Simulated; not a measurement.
# Property card for Nb₃Sn

Nb3Sn:
```xyz
8
Lattice="5.3046 0.0000 0.0000 0.0000 5.3046 0.0000 0.0000 0.0000 5.3046" Properties=species:S:1:pos:R:3 pbc="T T T"
Nb     1.3261     0.0000     2.6523
Nb     3.9784     0.0000     2.6523
Nb     2.6523     3.9784     0.0000
Nb     2.6523     1.3261     0.0000
Nb     0.0000     2.6523     3.9784
Nb     0.0000     2.6523     1.3261
Sn     0.0000     0.0000     0.0000
Sn     2.6523     2.6523     2.6523
```

Space group Pm-3n (No. 223), A15 (Cr3Si type); conventional cell a = 5.3046 Å, b = 5.3046 Å, c = 5.3046 Å, α = 90.00°, β = 90.00°, γ = 90.00°.

Method: r²SCAN in a plane-wave PAW code. The cell and atoms are relaxed at this level. Other levels are named where they apply.

**Cell and energy**

```
Property                                                      Result
-----------------------------------------------------  -------------
Volume per atom                                             18.66 Å³
Density                                                   8.84 g/cm³
Formation energy from the elements (no fitted shifts)  -0.23 eV/atom
```

**Electronic structure**

```
Quantity                                                                    Value
------------------------------------  -------------------------------------------
Electronic character                                            metallic (no gap)
Density of states at the Fermi level  2.0 states/eV per atom (mean over ±0.08 eV)
Gap with spin–orbit coupling                                      none (metallic)
```

**Mechanics**

```
Item                                                                          Result
--------------------------------------------  --------------------------------------
Bulk modulus (Birch–Murnaghan fit)                                           170 GPa
Pressure derivative B′                                                           4.1
Elastic constants (relaxed ions, GPa)               C11 = 256, C12 = 128, C44 = 28.5
Mechanical stability                          stable (all eigenvalues of C positive)
Hill bulk and shear moduli                                          170 and 39.7 GPa
Young's modulus                                                              110 GPa
Poisson's ratio                                                                 0.39
Debye temperature from the elastic constants                                   269 K
```

**Phonons**

```
Quantity                                       Result
-----------------------------  ----------------------
Highest zone-centre frequency                205 cm⁻¹
Zone-centre stability          no imaginary mode at Γ
```

**Charges**

```
Quantity                     Result
-------------  --------------------
Bader charges  Nb +0.33, Sn -0.99 e
```

Measured values beside these (the calculation is for a static lattice, so differences also hold thermal and zero-point effects unless the basis says static lattice):

```tsv
quantity	measured	r²SCAN	basis and source
a (Å)	5.289	5.305	temperature not stated; as given in arXiv:2406.00817
B₀ (GPa)	165	170	0 K or low temperature; 4 K; as given in Z. W. Lu, Barry M. Klein, Physical Review Letters (1997), arXiv:cond-mat/9704251
K_Hill (GPa)	160	170	room temperature; 300 K; as given in Z. W. Lu, Barry M. Klein, Physical Review Letters (1997), arXiv:cond-mat/9704251
C44 (GPa)	39.6	28.5	room temperature; 300 K; as given in Z. W. Lu, Barry M. Klein, Physical Review Letters (1997), arXiv:cond-mat/9704251
ΔH_f (eV/atom)	-0.16	-0.23	room temperature; 298 K; as given in Amanda Wang, Ryan Kingsbury, Matthew McDermott et al., Scientific Reports (2021), doi:10.1038/s41598-021-94550-5
```

The r²SCAN relaxation kept the symmetry of its start. The run is not spin-polarised. As this level gives no gap, shear constants depend on the k-mesh and smearing (Fermi–Dirac, 0.1 eV here). As this level gives no gap, phonon frequencies hold no LO–TO term and depend on the k-mesh and smearing (Fermi–Dirac, 0.1 eV here). The references are the lowest solids computed at this level, not always the standard phases. Scalar-relativistic: spin–orbit coupling is off unless named, which matters more the heavier the elements.

Potentials: the earlier of the program's two PAW sets. The files were generated under PBE; for other functionals the program regenerates the frozen cores, and for LDA and PBEsol the local potential too.
